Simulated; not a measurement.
System: NH, charge 0, triplet. NH (SMILES [NH], triplet).
B3LYP-D3(BJ)/def2-TZVP minimum from the program:
```xyz
2

N      0.0000     0.0000    -0.1302
H      0.0000     0.0000     0.9116
```
Charge 0, spin multiplicity 3.

Property: enthalpy of formation at 298 K (by atomisation, with harmonic B3LYP-D3(BJ) thermal terms and the atoms' measured values of the G2/97 table; no spin-orbit terms), in kJ/mol. UHF or UKS for unpaired electrons; spin-orbit terms are left out. CBS(X,Y): correlation extrapolated as X^-3, Hartree-Fock from the larger set (Q,5: extrapolated as (X+1)exp(-9√X)). A bracket is a step between two methods taken in the basis named. Functionals run without relativity, which enters their misses. '+ core + X2C': CCSD(T) terms for core correlation (cc-pwCVTZ) and scalar relativity (cc-pVTZ-DK). Full CI freezes restricted core orbitals, also for open shells; the composite that ends in it estimates full CI at the basis-set limit. For partners of very few electrons the exact lower level stands in for a higher one.

Measured: 85.2 kcal/mol, 356.5 kJ/mol (G2/97 table in ASE (Curtiss et al.)).

### Question
How far off this value is PBE/def2-TZVPD, in which direction, and which of these levels come nearer: r2SCAN/def2-TZVPD, CCSD(T)/CBS(cc-pVQZ,cc-pV5Z) + core + X2C?

### Answer
PBE gives 337.2 kJ/mol, 19.3 kJ/mol below it. Errors of the others: r2SCAN/def2-TZVPD -0.8; CCSD(T)/CBS(cc-pVQZ,cc-pV5Z) + core + X2C 2.8; CCSD(T)/CBS(cc-pVQZ,cc-pV5Z) + [CCSDT(Q) - CCSD(T)]/cc-pV5Z + [FCI - CCSDT(Q)]/cc-pVTZ + core + X2C 2.1 kJ/mol. Nearer than PBE: r2SCAN/def2-TZVPD, CCSD(T)/CBS(cc-pVQZ,cc-pV5Z) + core + X2C, CCSD(T)/CBS(cc-pVQZ,cc-pV5Z) + [CCSDT(Q) - CCSD(T)]/cc-pV5Z + [FCI - CCSDT(Q)]/cc-pVTZ + core + X2C.
